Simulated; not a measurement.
With r²SCAN+D4 (plane waves, PAW), MgI$_{2}$ in the CdI2 type structure (P-3m1) relaxes to a = 4.165 Å, c = 6.971 Å. Mg has 6 nearest neighbours from 2.93 Å (octahedral); I has 3 nearest neighbours from 2.93 Å (trigonal pyramidal). Its formation energy from the elements is -1.23 eV/atom, with no fitted shifts.

The Kohn–Sham gap is 4.17 eV (indirect). The screened hybrid HSE06 puts the gap at 4.51 eV. Gap from r²SCAN+D4 with spin–orbit coupling: 3.83 eV. Electrons at the band edge weigh 0.27, 0.66, 1.1 mₑ (principal values). The hole mass is 0.26, 6.9, 6.9 mₑ (principal values).

Perturbation theory gives ε∞ = 4.05 (xx = yy), 3.57 (zz). Letting the ions move raises it to ε0 = 8.49 (xx = yy), 4.32 (zz). Born charges are Mg +2.18, I -1.09 e. The phonon dispersion is stable (no imaginary branch). Without the LO–TO term the highest mode at Γ lies at 7.88 THz. Bader charges are Mg +1.68, I -0.84 e.

Measured, for comparison: ΔH_f (eV/atom) -1.27 [room temperature; 298 K; as given in Amanda Wang, Ryan Kingsbury, Matthew McDermott et al., Scientific Reports (2021), doi:10.1038/s41598-021-94550-5] against -1.23. The calculation is for a static lattice.

The r²SCAN+D4 relaxation kept the symmetry of its start. The references are the lowest solids computed at this level, not always the standard phases. Spin–orbit coupling is left out wherever it is not named.

Potentials: the later of the program's two PAW sets.
